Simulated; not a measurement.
Screening note. A room-temperature photon detector needs heavy atoms to stop the photon, a gap wide enough for low dark current and narrow enough for many carriers.

CdTe serves as the reference. Photon energy 140 keV. Assumed: pair-creation energy 2.8 E_g + 0.6 eV (Klein's empirical rule), Fano factor 0.1, photoelectric stopping ∝ Z⁴ per atom, which holds roughly here since the photon lies above the K edge of every element up to Bi. The spin–orbit shift found at the semilocal level is added to the hybrid gap.

Where the numbers come from: HSE06 gap: HSE06 on the r²SCAN cell, no spin–orbit coupling; spin–orbit shift: r²SCAN, with minus without spin–orbit coupling; Z_eff: fourth root of the mean Z⁴ of the formula; volume per atom: r²SCAN, relaxed cell. The D4 dispersion term is added in values of the rows SnSe2.

Runs started from generated or typed cells of the structure named: SnSe2; CdTe; Cu2ZnSnS4; ZnSnP2. No claim is made that these are known or stable phases: InGaN2 (P3m1, hP4). Spin–orbit coupling is left out unless named.

```tsv
crystal	HSE06 gap (eV)	spin–orbit shift (eV)	Z_eff	V (Å³/atom)	measured gap (eV)
SnSe2 (CdI2 type)	1.30	−0.07	41.5	26.60	0.98
CdTe (zinc blende), reference	1.51	−0.26	50.1	35.25	1.63
ZnSnN2 (Pna2₁)	1.34	0.00	36.5	13.47	–
InGaN2 (P3m1, hP4)	1.41	0.00	36.0	13.45	–
Cu2ZnSnS4 (I-4)	1.31	−0.01	32.3	19.82	–
ZnSnP2 (chalcopyrite)	1.68	−0.02	36.6	22.60	–
```

The figures follow from the printed values by these rules: gap = HSE06 + shift; w = 2.8 E_g + 0.6 eV; pairs = photon energy/w; width = 2.355 √(F w E); stopping per length ∝ Z_eff⁴/V.

### Question
Compute gap estimate, pair energy, pairs, Fano-limited width and relative stopping for ZnSnN2, showing the steps.

### Answer

- E_g = 1.34 + (0.00) = 1.340 eV
- w = 2.8 × 1.340 + 0.6 = 4.352 eV
- pairs: 140000/4.352 = 32200
- Fano-limited width: 2.355 × √(0.1 × 4.352 × 140000) = 581 eV
- relative stopping: (36.5/50.1)⁴ × 35.25/13.47 = 0.74

### Question
Put the candidates in order of relative stopping, highest first.

### Answer
The same steps for every row:

```
crystal                        gap estimate (eV)  pair energy (eV)  pairs  Fano-limited width (eV)  stopping (relative)
-----------------------------  -----------------  ----------------  -----  -----------------------  -------------------
SnSe2 (CdI2 type)                          1.230             4.044  34600                      560                 0.62
CdTe (zinc blende), reference              1.250             4.100  34100                      564                 1.00
ZnSnN2 (Pna2₁)                             1.340             4.352  32200                      581                 0.74
InGaN2 (P3m1, hP4)                         1.410             4.548  30800                      594                 0.70
Cu2ZnSnS4 (I-4)                            1.300             4.240  33000                      574                 0.31
ZnSnP2 (chalcopyrite)                      1.660             5.248  26700                      638                 0.44
```

In order of relative stopping, highest first: CdTe (1.00 ± 0.20), ZnSnN2 (0.74 ± 0.15) ≈ InGaN2 (P3m1, hP4) (0.70 ± 0.14) ≈ SnSe2 (0.62 ± 0.12), ZnSnP2 (0.44 ± 0.088), Cu2ZnSnS4 (0.31 ± 0.062). The ± follows from allowances picked for this note (volume per atom 1 %, 20 % for the model), carried to first order and added in quadrature, each row's own inputs moving alone; ≈ joins neighbours closer than their two ± added in quadrature. At the edge of that rule, so that a last digit could turn the call: CdTe and ZnSnN2. On this figure 0 of 5 candidates do clearly better than the reference.

### Question
How does volume per atom vary with Z_eff across these crystals?

### Answer
Volume per atom rises with Z_eff in these rows (rank correlation 0.83 over 6 rows). The usual reason: heavy ions are large, which takes back part of the gain in stopping.

Gap estimate, computed minus measured: SnSe2 +0.25 eV, CdTe −0.38 eV. The miss passes 2.5 times the allowance (10 % at least for gaps, and where none is set) for SnSe2; the cause may lie in the method, in the phase or state computed, or in the measured entry.

Only gap estimates over 1.2 eV were drawn, for low dark current. Only the photoelectric part is compared; Compton scattering adds to the stopping, most in the lighter rows, and below a K edge the order can change altogether. Trapping and ion migration, which decide whether charge is collected, are not computed. Where several phases of a formula are at hand, those over 0.1 eV/atom above the lowest were not drawn (by r²SCAN where it compared them, else by the largest value; a layered or molecular lowest phase counts only with a dispersion term); other phases could lie lower still. Rows are perfect crystals in the structures named, stable or not; films, defects and interfaces will differ. The rows are a sample and no shortlist: familiar crystals first, some related and some not, whatever their agreement with measurement; tables with many equal figures were not kept. Limits of the draw: gap of 1.2 to 4 eV, Z_eff over 30, shift under 0.8 eV; no phases known only at other temperatures or pressures; no unfamiliar magnets, and cubic perovskites only if shown or known to be stable. As a rule kept out of such tables: 4f compounds, open-shell compounds run without a Hubbard term, cells found unstable in the tests at hand, cells close to a higher symmetry, and runs set to a pressure or over 12 % in volume from the crystal's fullest run. A dash marks a value that is not given here.

A measured value of the kinds listed is shown where the reference table holds a checked lead value of that kind for the structure, not marked there as doubtful, approximate or recalled, whatever its agreement with ours; values from the Materials Project, the COD, web pages and sources after 2024 are not used, and direct gaps only where our runs find the gap direct. Sources of the measured entries: SnSe2 gap (indirect; temperature not stated), as given in Gonzalez et al. 2016, arXiv:1609.04381. CdTe gap (direct; static lattice; a zero-point shift of 16 meV undone), as given in Miglio et al. 2020, arXiv:2011.12765. Differences from them hold thermal and zero-point effects unless the basis says static lattice.
